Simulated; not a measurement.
**C₃H₄: single points with varied inputs**

How do the results and run time of C₃H₄ respond when the settings are drawn wide?

Program: an electronic-structure code, Gaussian basis. Level of theory: the settings change from run to run. These are calculated values, not measurements.

1 further run of the same task is left out (it didn't finish).

**1. The molecule**

The geometry comes from an earlier relaxation with PBE0-D4 in a triple-zeta def2 set; it is a stationary point, not always the lowest conformer.

SMILES `C#CC`, 7 atoms, charge 0, spin multiplicity 1.

Atoms are counted from 1 here; the program's logs count them from 0.

Bond lengths: C1–C2 1.200 Å, C1–H4 1.064 Å, C2–C3 1.449 Å, C3–H5 1.093 Å, C3–H6 1.093 Å, C3–H7 1.093 Å. Angles: C2–C1–H4 180.0°, C1–C2–C3 180.0°, C2–C3–H5 110.9°, C2–C3–H6 110.9°, C2–C3–H7 110.9°, H5–C3–H6 108.0°, H5–C3–H7 108.0°, H6–C3–H7 108.0°.

Coordinates:

```
C    -1.3387   -0.6795   -0.7979
C    -0.3878   -0.2068   -0.2394
C     0.7610    0.3642    0.4353
H    -2.1819   -1.0987   -1.2932
H     1.2680    1.0895   -0.2054
H     0.4594    0.8757    1.3523
H     1.4813   -0.4125    0.7026
```

**2. revPBE0/def2-SVPD**

Set apart from the defaults: atoms shaken by 0.08 Å, D4 dispersion.

Input file in.yaml:

```yaml
crystal:
  periodic: [false, false, false]
  atoms:
    - {symbol: C, position_ang: [-1.431324, -0.711896, -0.685934]}
    - {symbol: C, position_ang: [-0.560837, -0.167285, -0.249751]}
    - {symbol: C, position_ang: [0.774440, 0.348780, 0.422992]}
    - {symbol: H, position_ang: [-2.187875, -1.184523, -1.354505]}
    - {symbol: H, position_ang: [1.262701, 1.102987, -0.190232]}
    - {symbol: H, position_ang: [0.391827, 0.927061, 1.358620]}
    - {symbol: H, position_ang: [1.437347, -0.387810, 0.669785]}
basis:
  gaussian: {orbitals: def2-SVPD}
hamiltonian: {xc: {name: revPBE0}, dispersion: d4}
```

Started as:

```console
dft run in.yaml --threads 2 --pin off --events-out ev --progress --plain --max-ram 4352MiB
```

The log of the run:

```text
Functional definition: revPBE0
  name "revPBE0"
  cite "Zhang & Yang, Phys. Rev. Lett. 80, 890 (1998) doi:10.1103/PhysRevLett.80.890"
  cite "Adamo & Barone, J. Chem. Phys. 110, 6158 (1999) doi:10.1063/1.478522"
  cite "Perdew, Burke & Ernzerhof, Phys. Rev. Lett. 77, 3865 (1996) doi:10.1103/PhysRevLett.77.3865"
  parameter a = 0.25
  parameter kappa = 1.245
  parameter beta = 0.06672455060314922
  exchange = (1 - a)*pbe_x(kappa = kappa, mu = beta*pi^2/3) + a*exact_x
  correlation = pbe_c(beta = beta)
763 factors; their error is unknown
mean field evaluation 1: about -3164.8687 eV, gradient 4.3e1 eV
mean field evaluation 2: about -3165.5462 eV, gradient 3.9e1 eV
mean field evaluation 4: about -3169.5614 eV, gradient 2.6e0 eV
mean field evaluation 8: about -3169.5751 eV, gradient 9.3e-3 eV
mean field -3169.56558501 eV, -116.4793868403 hartree, gradient 5.7e-5 eV, S^2 0.000000; 0 other end points of the search recorded, 0 dependent functions left out
reference -3169.56561904 eV, -116.4793880911 hartree; 11, 11 occupied and 81, 81 virtual orbitals, 763 factors
Total energy: -3169.76085745 eV, -116.4865629701 hartree
```

Wall time 0.8 s (2 threads of Arm Neoverse V1, shared host).

**3. PBE-QIDH/def2-TZVP**

Input file in.yaml:

```yaml
crystal:
  periodic: [false, false, false]
  atoms:
    - {symbol: C, position_ang: [-1.338730, -0.679538, -0.797920]}
    - {symbol: C, position_ang: [-0.387756, -0.206806, -0.239357]}
    - {symbol: C, position_ang: [0.760967, 0.364169, 0.435282]}
    - {symbol: H, position_ang: [-2.181948, -1.098679, -1.293233]}
    - {symbol: H, position_ang: [1.267987, 1.089453, -0.205408]}
    - {symbol: H, position_ang: [0.459403, 0.875738, 1.352314]}
    - {symbol: H, position_ang: [1.481278, -0.412537, 0.702622]}
basis:
  gaussian: {orbitals: def2-TZVP}
hamiltonian: {xc: {name: PBE-QIDH}}
output: {forces: true}
```

The command is unchanged.

The log of the run, shortened:

```text
Functional definition: PBE-QIDH
  name "PBE-QIDH"
  cite "Brémond, Sancho-García, Pérez-Jiménez & Adamo, J. Chem. Phys. 141, 031101 (2014) doi:10.1063/1.4890314"
  cite "Perdew, Burke & Ernzerhof, Phys. Rev. Lett. 77, 3865 (1996) doi:10.1103/PhysRevLett.77.3865"
[...]
786 factors; integrals over basis functions are off by at most 1.1e-3 eV
[...]
mean field -3165.95758217 eV, -116.3467951816 hartree, gradient 4.2e-6 eV, S^2 0.000000; 0 other end points of the search recorded, 0 dependent functions left out
3 core orbitals not correlated: weight in the atoms' cores, before any rotation towards them, 1.000 or more for the frozen orbitals, at most 0.000 for the correlated occupied ones
reference -3165.95759238 eV, -116.3467955567 hartree; 8, 8 occupied and 106, 106 virtual orbitals, 786 factors
second order -14.51665330 eV of doubles, -0.00000000 eV of singles
[...]
Total energy: -3170.79647681 eV, -116.5246212797 hartree
Atom 0 at    -1.338730    -0.679538    -0.797920 Å, force    -0.164663    -0.081764    -0.096767 eV/Å
Atom 1 at    -0.387756    -0.206806    -0.239357 Å, force     0.038006     0.018781     0.022227 eV/Å
Atom 2 at     0.760967     0.364169     0.435282 Å, force     0.185590     0.092281     0.109053 eV/Å
Atom 3 at    -2.181948    -1.098679    -1.293233 Å, force     0.113807     0.056560     0.066938 eV/Å
Atom 4 at     1.267987     1.089453    -0.205408 Å, force    -0.086623    -0.112378     0.086581 eV/Å
Atom 5 at     0.459403     0.875738     1.352314 Å, force     0.031763    -0.081101    -0.141608 eV/Å
Atom 6 at     1.481278    -0.412537     0.702622 Å, force    -0.117880     0.107622    -0.046425 eV/Å
Dipole moment:     0.128251     0.063745     0.075301 e Å
```

It took 3.7 s on 2 threads of Arm Neoverse V1, shared host.

Largest force 0.234 eV/Å, dipole 0.78 D.

**4. B97/aug-pcseg-2**

Options: atoms shaken by 0.08 Å.

Input file in.yaml:

```yaml
crystal:
  periodic: [false, false, false]
  atoms:
    - {symbol: C, position_ang: [-1.184544, -0.724743, -0.864218]}
    - {symbol: C, position_ang: [-0.323003, -0.225124, -0.205320]}
    - {symbol: C, position_ang: [0.812456, 0.321471, 0.484675]}
    - {symbol: H, position_ang: [-2.229276, -1.125141, -1.294437]}
    - {symbol: H, position_ang: [1.229858, 1.125544, -0.247126]}
    - {symbol: H, position_ang: [0.455830, 1.012536, 1.372464]}
    - {symbol: H, position_ang: [1.623069, -0.401133, 0.732892]}
basis:
  gaussian: {orbitals: aug-pcseg-2}
hamiltonian: {xc: {name: B97}}
output: {forces: true}
```

The command is unchanged.

The log of the run, shortened:

```text
Functional definition: B97
  name "B97"
  cite "Becke, J. Chem. Phys. 107, 8554 (1997) doi:10.1063/1.475007"
[...]
      + integral(e_c_pw_opposite_spin*poly(b97_u_opposite, cos0, cos1, cos2))
852 factors; their error is unknown
[...]
a density is far from that of the atoms, so the factors are made again for it
1400 factors; integrals over basis functions are off by at most 6.3e-4 eV
mean field -3173.81219079 eV, -116.6354467244 hartree, gradient 1.4e-5 eV, S^2 0.000000; 0 other end points of the search recorded, 0 dependent functions left out
[...]
reference -3173.81222662 eV, -116.6354480411 hartree; 11, 11 occupied and 219, 219 virtual orbitals, 1400 factors
Total energy: -3173.81222662 eV, -116.6354480411 hartree
Atom 0 at    -1.184544    -0.724743    -0.864218 Å, force    -4.508339    -1.572127    -1.646933 eV/Å
Atom 1 at    -0.323003    -0.225124    -0.205320 Å, force     0.703571    -0.288439     0.450824 eV/Å
Atom 2 at     0.812456     0.321471     0.484675 Å, force     0.507892     3.204700     0.103396 eV/Å
Atom 3 at    -2.229276    -1.125141    -1.294437 Å, force     3.355523     1.157137     1.135535 eV/Å
Atom 4 at     1.229858     1.125544    -0.247126 Å, force    -0.167483    -1.315629     1.143496 eV/Å
Atom 5 at     0.455830     1.012536     1.372464 Å, force     0.837504    -1.723308    -1.261511 eV/Å
Atom 6 at     1.623069    -0.401133     0.732892 Å, force    -0.728668     0.537667     0.075194 eV/Å
Dipole moment:     0.090226     0.085104     0.093599 e Å
```

Wall time 13 s (2 threads of Arm Neoverse V1, shared host); peak memory 0.5 GiB.

Largest force 5.051 eV/Å, dipole 0.75 D.

**5. PBEsol/aug-cc-pVDZ**

Options: charge -1, multiplicity 2, a grid of angular degree 47.

Input file in.yaml:

```yaml
crystal:
  periodic: [false, false, false]
  atoms:
    - {symbol: C, position_ang: [-1.338730, -0.679538, -0.797920]}
    - {symbol: C, position_ang: [-0.387756, -0.206806, -0.239357]}
    - {symbol: C, position_ang: [0.760967, 0.364169, 0.435282]}
    - {symbol: H, position_ang: [-2.181948, -1.098679, -1.293233]}
    - {symbol: H, position_ang: [1.267987, 1.089453, -0.205408]}
    - {symbol: H, position_ang: [0.459403, 0.875738, 1.352314]}
    - {symbol: H, position_ang: [1.481278, -0.412537, 0.702622]}
basis:
  gaussian: {orbitals: aug-cc-pVDZ, final_grid: {core_spheres: 20, valence_spheres: 16, degree: 47}}
total_charge: -1
magnetization: {spin_polarized: true, initial_magnetization: 1}
hamiltonian: {xc: {name: PBEsol}}
```

Same command.

The log of the run:

```text
Functional definition: PBEsol
  name "PBEsol"
  cite "Perdew et al., Phys. Rev. Lett. 100, 136406 (2008) doi:10.1103/PhysRevLett.100.136406"
  cite "Perdew, Burke & Ernzerhof, Phys. Rev. Lett. 77, 3865 (1996) doi:10.1103/PhysRevLett.77.3865"
  parent pbesol
  exchange = pbesol_x
  correlation = pbesol_c
946 factors; their error is unknown
mean field evaluation 1: about -3145.5933 eV, gradient 3.6e1 eV
mean field evaluation 2: about -3034.1599 eV, gradient 8.9e1 eV
mean field evaluation 4: about -3155.0999 eV, gradient 8.7e0 eV
mean field evaluation 8: about -3155.5196 eV, gradient 2.8e-1 eV
mean field evaluation 16: about -3155.4978 eV, gradient 6.6e-2 eV
mean field evaluation 32: about -3154.9498 eV, gradient 1.3e0 eV
mean field evaluation 64: about -3155.3074 eV, gradient 1.1e0 eV
mean field -3155.49840461 eV, -115.9624274959 hartree, gradient 5.1e-6 eV, S^2 0.750035; 10 other end points of the search recorded, 0 dependent functions left out
reference -3155.49843957 eV, -115.9624287807 hartree; 12, 11 occupied and 93, 94 virtual orbitals, 946 factors
Total energy: -3155.49843957 eV, -115.9624287807 hartree
```

Wall time 15 s (2 threads of Arm Neoverse V1, shared host); peak memory 0.27 GiB.

⟨S²⟩ 0.750.

**6. CAM-B3LYP/6-31G**

Options: charge +1, multiplicity 2, a grid of angular degree 11, D3(BJ) with three-body dispersion.

in.yaml, as its differences from that of step 5:

```diff
@@ -11,5 +11,6 @@
 basis:
-  gaussian: {orbitals: aug-cc-pVDZ, final_grid: {core_spheres: 20, valence_spheres: 16, degree: 47}}
-total_charge: -1
+  gaussian: {orbitals: 6-31G, final_grid: {core_spheres: 5, valence_spheres: 4, degree: 11}}
+total_charge: 1
 magnetization: {spin_polarized: true, initial_magnetization: 1}
-hamiltonian: {xc: {name: PBEsol}}
+hamiltonian: {xc: {name: CAM-B3LYP}, dispersion: d3bjatm}
+output: {forces: true}
```

The command is unchanged.

The log of the run, shortened:

```text
Functional definition: CAM-B3LYP
  name "CAM-B3LYP"
  cite "Yanai, Tew & Handy, Chem. Phys. Lett. 393, 51 (2004) doi:10.1016/j.cplett.2004.06.011"
  cite "Iikura, Tsuneda, Yanai & Hirao, J. Chem. Phys. 115, 3540 (2001) doi:10.1063/1.1383587"
  cite "Becke, Phys. Rev. A 38, 3098 (1988) doi:10.1103/PhysRevA.38.3098"
  cite "Lee, Yang & Parr, Phys. Rev. B 37, 785 (1988) doi:10.1103/PhysRevB.37.785"
  cite "Vosko, Wilk & Nusair, Can. J. Phys. 58, 1200 (1980) doi:10.1139/p80-159"
[...]
  # Exact exchange under (alpha + beta erf(omega r))/r, Becke's under what is left of 1/r.
[...]
509 factors; integrals over basis functions are off by at most 1.9e-4 eV
189 factors; integrals over basis functions are off by at most 4.8e-6 eV
[...]
mean field -3161.24913017 eV, -116.1737627619 hartree, gradient 3.0e-10 eV, S^2 0.751744; 2 other end points of the search recorded, 0 dependent functions left out
[...]
reference -3161.24925714 eV, -116.1737674282 hartree; 11, 10 occupied and 24, 25 virtual orbitals, 509 factors
Total energy: -3161.31453102 eV, -116.1761661991 hartree
Atom 0 at    -1.338730    -0.679538    -0.797920 Å, force    -4.273716    -2.141545    -2.480870 eV/Å
Atom 1 at    -0.387756    -0.206806    -0.239357 Å, force     5.586568     2.684990     3.326039 eV/Å
Atom 2 at     0.760967     0.364169     0.435282 Å, force    -1.127201     0.250749    -1.307401 eV/Å
Atom 3 at    -2.181948    -1.098679    -1.293233 Å, force    -0.363865    -0.183514    -0.207626 eV/Å
Atom 4 at     1.267987     1.089453    -0.205408 Å, force     0.098293    -0.044980    -0.104939 eV/Å
Atom 5 at     0.459403     0.875738     1.352314 Å, force    -0.088646    -0.172177     0.462980 eV/Å
Atom 6 at     1.481278    -0.412537     0.702622 Å, force     0.168568    -0.393522     0.311816 eV/Å
Dipole moment:    -0.185446    -0.111504    -0.094431 e Å
```

Run time: 2.7 s. Hardware: 2 threads of Arm Neoverse V1, shared host.

Largest force 7.034 eV/Å, ⟨S²⟩ 0.752.

**7. r2SCAN50/cc-pVDZ**

Set apart from the defaults: multiplicity 3, a grid of angular degree 47, relativity set to scalar.

in.yaml, as its differences from that of step 6:

```diff
@@ -11,6 +11,4 @@
 basis:
-  gaussian: {orbitals: 6-31G, final_grid: {core_spheres: 5, valence_spheres: 4, degree: 11}}
-total_charge: 1
-magnetization: {spin_polarized: true, initial_magnetization: 1}
-hamiltonian: {xc: {name: CAM-B3LYP}, dispersion: d3bjatm}
-output: {forces: true}
+  gaussian: {orbitals: cc-pVDZ, final_grid: {core_spheres: 20, valence_spheres: 16, degree: 47}}
+magnetization: {spin_polarized: true, initial_magnetization: 2}
+hamiltonian: {xc: {name: r2SCAN50}, pseudopotentials: {relativity: scalar}}
```

Same command.

The log of the run, shortened:

```text
Functional definition: r2SCAN50
  name "r2SCAN50"
  cite "Bursch, Neugebauer, Ehlert & Grimme, J. Chem. Phys. 156, 134105 (2022) doi:10.1063/5.0086040"
  cite "Furness, Kaplan, Ning, Perdew & Sun, J. Phys. Chem. Lett. 11, 8208 (2020) doi:10.1021/acs.jpclett.0c02405"
  cite "Furness, Kaplan, Ning, Perdew & Sun, J. Phys. Chem. Lett. 11, 9248 (2020) doi:10.1021/acs.jpclett.0c03077"
  parent r2scan
[...]
569 factors; integrals over basis functions are off by at most 9.0e-4 eV
[...]
mean field -3167.42174536 eV, -116.4006021866 hartree, gradient 2.6e-6 eV, S^2 2.012751; 2 other end points of the search recorded, 0 dependent functions left out
reference -3167.42175035 eV, -116.4006023696 hartree; 12, 10 occupied and 50, 52 virtual orbitals, 569 factors
Total energy: -3167.42175035 eV, -116.4006023696 hartree
Relativity: scalar
```

Run time: 24 s. Hardware: 2 threads of Arm Neoverse V1, shared host.

⟨S²⟩ 2.013.

**8. r2SCANh/def2-TZVPP**

Options: charge -1, multiplicity 2, D4 dispersion.

in.yaml, as its differences from that of step 7:

```diff
@@ -11,4 +11,5 @@
 basis:
-  gaussian: {orbitals: cc-pVDZ, final_grid: {core_spheres: 20, valence_spheres: 16, degree: 47}}
-magnetization: {spin_polarized: true, initial_magnetization: 2}
-hamiltonian: {xc: {name: r2SCAN50}, pseudopotentials: {relativity: scalar}}
+  gaussian: {orbitals: def2-TZVPP}
+total_charge: -1
+magnetization: {spin_polarized: true, initial_magnetization: 1}
+hamiltonian: {xc: {name: r2SCANh}, dispersion: d4}
```

Same command.

The log of the run, shortened:

```text
Functional definition: r2SCANh
  name "r2SCANh"
  cite "Bursch, Neugebauer, Ehlert & Grimme, J. Chem. Phys. 156, 134105 (2022) doi:10.1063/5.0086040"
  cite "Furness, Kaplan, Ning, Perdew & Sun, J. Phys. Chem. Lett. 11, 8208 (2020) doi:10.1021/acs.jpclett.0c02405"
  cite "Furness, Kaplan, Ning, Perdew & Sun, J. Phys. Chem. Lett. 11, 9248 (2020) doi:10.1021/acs.jpclett.0c03077"
  parent r2scan
[...]
776 factors; their error is unknown
[...]
mean field -3170.47013205 eV, -116.5126283310 hartree, gradient 9.2e-6 eV, S^2 0.751931; 7 other end points of the search recorded, 0 dependent functions left out
reference -3170.47014363 eV, -116.5126287564 hartree; 12, 11 occupied and 137, 138 virtual orbitals, 776 factors
Total energy: -3170.49784818 eV, -116.5136468800 hartree
```

Wall time 12 s (2 threads of Arm Neoverse V1, shared host); peak memory 0.34 GiB.

⟨S²⟩ 0.752.

**9. B97/ANO-RCC-VTZP**

Options: relativity set to scalar, the search for lower states set to light.

in.yaml, as its differences from that of step 8:

```diff
@@ -11,5 +11,5 @@
 basis:
-  gaussian: {orbitals: def2-TZVPP}
-total_charge: -1
-magnetization: {spin_polarized: true, initial_magnetization: 1}
-hamiltonian: {xc: {name: r2SCANh}, dispersion: d4}
+  gaussian: {orbitals: ANO-RCC-VTZP}
+hamiltonian: {xc: {name: B97}, pseudopotentials: {relativity: scalar}}
+scf: {lower_state_search: light}
+output: {forces: true}
```

Same command.

The log of the run, shortened:

```text
Functional definition: B97
  name "B97"
  cite "Becke, J. Chem. Phys. 107, 8554 (1997) doi:10.1063/1.475007"
[...]
      + integral(e_c_pw_opposite_spin*poly(b97_u_opposite, cos0, cos1, cos2))
861 factors; their error is unknown
[...]
mean field -3175.79466102 eV, -116.7083011617 hartree, gradient 5.9e-5 eV, S^2 0.000000; 0 other end points of the search recorded, 0 dependent functions left out
[...]
reference -3175.79468868 eV, -116.7083021781 hartree; 11, 11 occupied and 135, 135 virtual orbitals, 861 factors
Total energy: -3175.79468868 eV, -116.7083021781 hartree
Relativity: scalar
Atom 0 at    -1.338730    -0.679538    -0.797920 Å, force    -0.235697    -0.117082    -0.138487 eV/Å
Atom 1 at    -0.387756    -0.206806    -0.239357 Å, force    -0.025573    -0.012806    -0.015096 eV/Å
Atom 2 at     0.760967     0.364169     0.435282 Å, force     0.190688     0.094804     0.112068 eV/Å
Atom 3 at    -2.181948    -1.098679    -1.293233 Å, force     0.026213     0.013020     0.015481 eV/Å
Atom 4 at     1.267987     1.089453    -0.205408 Å, force     0.018064     0.016745    -0.004796 eV/Å
Atom 5 at     0.459403     0.875738     1.352314 Å, force     0.004753     0.013216     0.020735 eV/Å
Atom 6 at     1.481278    -0.412537     0.702622 Å, force     0.021552    -0.007897     0.010096 eV/Å
Dipole moment:     0.136569     0.067880     0.080186 e Å
```

Run time: 6.5 s. Hardware: 2 threads of Arm Neoverse V1, shared host; peak memory 0.31 GiB.

Largest force 0.297 eV/Å, dipole 0.83 D.

**10. B3LYP/cc-pVTZ-DK**

in.yaml, as its differences from that of step 9:

```diff
@@ -11,5 +11,4 @@
 basis:
-  gaussian: {orbitals: ANO-RCC-VTZP}
-hamiltonian: {xc: {name: B97}, pseudopotentials: {relativity: scalar}}
-scf: {lower_state_search: light}
+  gaussian: {orbitals: cc-pVTZ-DK}
+hamiltonian: {xc: {name: B3LYP}}
 output: {forces: true}
```

The command is unchanged.

The log of the run, shortened:

```text
Functional definition: B3LYP
  name "B3LYP"
  cite "Stephens, Devlin, Chabalowski & Frisch, J. Phys. Chem. 98, 11623 (1994) doi:10.1021/j100096a001"
  cite "Becke, Phys. Rev. A 38, 3098 (1988) doi:10.1103/PhysRevA.38.3098"
  cite "Lee, Yang & Parr, Phys. Rev. B 37, 785 (1988) doi:10.1103/PhysRevB.37.785"
  cite "Vosko, Wilk & Nusair, Can. J. Phys. 58, 1200 (1980) doi:10.1139/p80-159"
[...]
735 factors; their error is unknown
[...]
mean field -3176.90093090 eV, -116.7489558298 hartree, gradient 6.8e-5 eV, S^2 0.000000; 0 other end points of the search recorded, 0 dependent functions left out
[...]
reference -3176.90113435 eV, -116.7489633065 hartree; 11, 11 occupied and 135, 135 virtual orbitals, 735 factors
Total energy: -3176.90113435 eV, -116.7489633065 hartree
Relativity: scalar
Atom 0 at    -1.338730    -0.679538    -0.797920 Å, force    -0.006415    -0.003107    -0.003817 eV/Å
Atom 1 at    -0.387756    -0.206806    -0.239357 Å, force    -0.248321    -0.123536    -0.145939 eV/Å
Atom 2 at     0.760967     0.364169     0.435282 Å, force     0.135942     0.067609     0.079879 eV/Å
Atom 3 at    -2.181948    -1.098679    -1.293233 Å, force     0.106779     0.053068     0.062806 eV/Å
Atom 4 at     1.267987     1.089453    -0.205408 Å, force    -0.005416    -0.025196     0.041437 eV/Å
Atom 5 at     0.459403     0.875738     1.352314 Å, force     0.032995    -0.015062    -0.032641 eV/Å
Atom 6 at     1.481278    -0.412537     0.702622 Å, force    -0.015564     0.046223    -0.001725 eV/Å
Dipole moment:     0.133197     0.066203     0.078208 e Å
```

Wall time 1.8 s (2 threads of Arm Neoverse V1, shared host).

Largest force 0.313 eV/Å, dipole 0.81 D.

**11. All runs side by side**

```
             level  charge  multiplicity  geometry  functions  energy (eV)   time
 revPBE0/def2-SVPD       0             1    shaken         92    -3169.761  0.8 s
PBE-QIDH/def2-TZVP       0             1   relaxed        117    -3170.796  3.7 s
   B97/aug-pcseg-2       0             1    shaken        230    -3173.812   13 s
PBEsol/aug-cc-pVDZ      -1             2   relaxed        105    -3155.498   15 s
   CAM-B3LYP/6-31G       1             2   relaxed         35    -3161.315  2.7 s
  r2SCAN50/cc-pVDZ       0             3   relaxed         62    -3167.422   24 s
r2SCANh/def2-TZVPP      -1             2   relaxed        149    -3170.498   12 s
  B97/ANO-RCC-VTZP       0             1   relaxed        146    -3175.795  6.5 s
  B3LYP/cc-pVTZ-DK       0             1   relaxed        146    -3176.901  1.8 s
```

**12. Summary of results**

```
                                         quantity                     value
                                             runs                         9
                                         quickest  revPBE0/def2-SVPD, 0.8 s
                                          slowest    r2SCAN50/cc-pVDZ, 24 s
spread of total energies, same state and geometry                    6.1 eV
                  dipole, same state and geometry            0.78 to 0.83 D
```

Run time spans a factor of 30, from revPBE0/def2-SVPD to r2SCAN50/cc-pVDZ. The jobs differ in tasks and options as well as level. The totals spread over 6 eV; they can't be compared across methods or bases. At the PBE0-D4/def2-TZVP geometry and in the same state, runs without warnings or point charges leave forces up to 0.31 eV/Å (B3LYP/cc-pVTZ-DK), against 5.1 eV/Å where the atoms were moved. At that geometry and state the dipole changes by 6 % between the lowest and highest value.
